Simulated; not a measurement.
**SiNF+ (doublet): inputs that go wrong**

1 input is run for SiNF+ (doublet) as typed; the log has to tell whether the result can be used and what must change.

Computed with an electronic-structure code, Gaussian basis. Level: the settings change from run to run.

33 further runs of the same task are left out: 5 for a known fault of the program, 13 that didn't finish, 15 set aside as unsound or not needed.

## Step 1: What is computed

The geometry is a PBE0/def2-TZVP stationary point (not a proven minimum) of the parent state, kept for this charge and spin.

3 atoms, charge 1, spin multiplicity 2.

Atoms are counted from 1 here; the program's logs count them from 0.

Bond lengths: F1–Si3 1.593 Å, N2–Si3 1.670 Å. Angles: F1–Si3–N2 114.3°.

## Step 2: Input 1

Input file in.yaml:

```yaml
crystal:
  periodic: [false, false, false]
  atoms:
    - {symbol: F, position_ang: [0.000000, 0.363379, 1.250957]}
    - {symbol: N, position_ang: [0.000000, 0.458595, -1.488424]}
    - {symbol: Si, position_ang: [0.000000, -0.474516, -0.103907]}
basis:
  gaussian: {orbitals: STO-3G}
total_charge: 1
magnetization: {spin_polarized: false, initial_magnetization: 1}
correlation: {active_space: {ras: {orbitals: [14, 1, 4], electrons: 26, max_holes: 2, max_particles: 2}, fixed_orbitals: true}}
output: {forces: true}
```

Launch:

```bash
dft run in.yaml --threads 1 --pin off --events-out ev --progress --plain --max-ram 2393MiB
```

Log:

```text
Functional definition: HF
  name "HF"
  cite "Fock, Z. Phys. 61, 126 (1930) doi:10.1007/BF01340294"
  parent pbe
  exchange = exact_x
  correlation = 0
230 factors; integrals over basis functions are off by at most 2.4e-5 eV
mean field evaluation 1: about -11884.4225 eV, gradient 3.6e1 eV
mean field evaluation 2: about -11884.4494 eV, gradient 3.6e1 eV
mean field evaluation 4: about -11890.8018 eV, gradient 7.1e0 eV
mean field evaluation 8: about -11891.4063 eV, gradient 4.7e-1 eV
mean field evaluation 16: about -11891.4100 eV, gradient 2.8e-6 eV
mean field evaluation 32: about -11890.8005 eV, gradient 4.0e0 eV
mean field evaluation 64: about -11891.2893 eV, gradient 3.8e0 eV
mean field evaluation 96: about -11891.7566 eV, gradient 2.1e-2 eV
mean field evaluation 128: about -11891.1595 eV, gradient 1.1e-2 eV
mean field evaluation 160: about -11891.4100 eV, gradient 3.3e-4 eV
mean field -11891.75665477 eV, -437.0139965406 hartree, gradient 2.0e-6 eV, S^2 0.750000; 13 other end points of the search recorded, 0 dependent functions left out
reference -11891.75665477 eV, -437.0139965406 hartree; 15, 14 occupied and 4, 5 virtual orbitals, 230 factors
Error: 26 electrons in 19 orbitals form no window around the highest filled level of the reference
```

Wall time 0.51 s (1 thread of Arm Neoverse V1, shared host).

What is wrong: The run stopped with an error. The electron count of the restricted space is wrong. To mend it, count the correlated electrons again.

## Step 3: Summary

```csv
input,level,ended,cause,time
1,CISD/STO-3G,stopped by an error,the electron count of the restricted space is wrong,0.51 s
```

1 stopped by an error.
